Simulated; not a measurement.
ZnCu2SnSe4 in space group I-4 (No. 82; Pearson symbol tI16) is relaxed with plane-wave PAW LDA. What lattice parameters of the conventional cell result?

a = 5.596 Å, c = 11.193 Å.

Give the free coordinates with the occupied sites.

In one choice of origin and axes:

```csv
atom,site,symmetry,x,y,z
Zn,2c,-4..,0.0000,0.5000,0.2500
Cu,2d,-4..,0.5000,0.0000,0.2500
Cu,2a,-4..,0.0000,0.0000,0.0000
Sn,2b,-4..,0.0000,0.0000,0.5000
Se,8g,1,0.2717,0.2616,0.3689
```

Is it a metal or does it have a gap at this level?

No gap at this level.

Measured, for comparison: c (Å) 11.360 [temperature not stated; as given in Sergiy Zamulko, Kristian Berland, Clas Persson, physica status solidi (a) (2018), arXiv:1806.03524] against 11.193. The calculation is for a static lattice.

Symmetry was held in the LDA relaxation. No spin polarisation was allowed. Spin–orbit coupling is left out wherever it is not named.

Potentials: the later of the program's two PAW sets.
